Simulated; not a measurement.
Problem. BaZrO3 (cubic perovskite, space group No. 221) is relaxed with PBE in a plane-wave PAW code. What lattice parameters of the conventional cell result?

Solution. a = 4.227 Å.

Problem. Is it a metal or does it have a gap at this level?

Solution. A gap of 3.18 eV, indirect.

Measured, for comparison: gap (eV) 5.30 [optical gap; temperature not stated; as given in Woong-Jhae Lee, Hyung Joon Kim, Jeonghun Kang et al., Annual Review of Materials Research (2017), arXiv:1707.09778] against 3.18; a (Å) 4.191 [temperature not stated; as given in arXiv:1010.1170] against 4.227. The calculation is for a static lattice.

Space group Pm-3m (cubic perovskite). The cell was relaxed with PBE under the symmetry of its start. No spin polarisation was allowed. Scalar-relativistic: spin–orbit coupling is off unless named, which matters more the heavier the elements.

Potentials: the later of the program's two PAW sets.
